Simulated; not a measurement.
System: zinc-blende HgSe. Method: r²SCAN (plane waves, PAW).

Run with plane-wave cutoff 560 eV, 10×10×10 k mesh, Fermi–Dirac smearing 0.01 eV, scalar-relativistic PAW data made under PBE.

Energies at three volumes about the minimum:

```csv
V (Å³/atom),E − E_lowest (meV/atom)
28.955,1.94
29.546,0.00
30.137,1.76
```

### Question
Fit a parabola by hand: where is the minimum, what lattice constant follows, and what is the bulk modulus?

### Answer
Slopes: (0.00 − 1.94)/(29.546 − 28.955) = -3.283 and (1.76 − 0.00)/(30.137 − 29.546) = 2.978 meV/Å³. Curvature E″ = 2 × (2.978 − (-3.283))/(30.137 − 28.955) = 10.594 meV/Å⁶. From the middle of the first interval, the slope vanishes at V0 = 29.2505 − (-3.283)/10.594 = 29.560 Å³/atom. B = V0 E″ = 29.560 × 10.594 meV/Å³ × 0.1602 GPa per meV/Å³ = 50.2 GPa. With 8 atoms in the cube, a = (8 × 29.560)^(1/3) = 6.184 Å. The full Birch–Murnaghan fit to all volumes gives V0 = 29.549 Å³/atom and B0 = 50.1 GPa.

Measured, for comparison: bulk modulus 50 GPa (temperature not stated, no zero-point or thermal correction, our sources range from 48.5 to 51.6; as tabulated in Toher et al. (2017), arXiv:1611.05714); lattice constant a 6.085 Å (293 K, no zero-point or thermal correction; as tabulated in Cardona et al. (2009), arXiv:0908.2634). Computed (rounded) less measured: bulk modulus +0.2 % (inside the range of the sources held).
